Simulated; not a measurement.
With the unnamed program at the r²SCAN level (PAW), Mg₂Si in the fluorite or antifluorite type structure (Fm-3m) relaxes to a = 6.340 Å. Mg has 4 nearest neighbours from 2.75 Å (tetrahedral); Si has 8 nearest neighbours from 2.75 Å (cubic). Its formation energy from the elements is -0.20 eV/atom, with no fitted shifts.

It is gapped at this level: 0.45 eV (indirect). The valence maximum lies at Γ and the conduction minimum at X (3 equivalent valleys).

Measured, for comparison: gap (eV) 0.77 [indirect, Γ–X; temperature not stated; as given in Byungki Ryu, Sungjin Park, Eun-Ae Choi et al., Journal of the Korean Physical Society (2019), arXiv:1905.06140] against 0.45; ΔH_f (eV/atom) -0.27 [room temperature; 298 K; as given in Amanda Wang, Ryan Kingsbury, Matthew McDermott et al., Scientific Reports (2021), doi:10.1038/s41598-021-94550-5] against -0.20. The calculation is for a static lattice.

The cell was relaxed with r²SCAN under the symmetry of its start. The references are the lowest solids computed at this level, not always the standard phases.

Potentials: the earlier of the program's two PAW sets. The files were generated under PBE; for other functionals the program regenerates the frozen cores, and for LDA and PBEsol the local potential too.
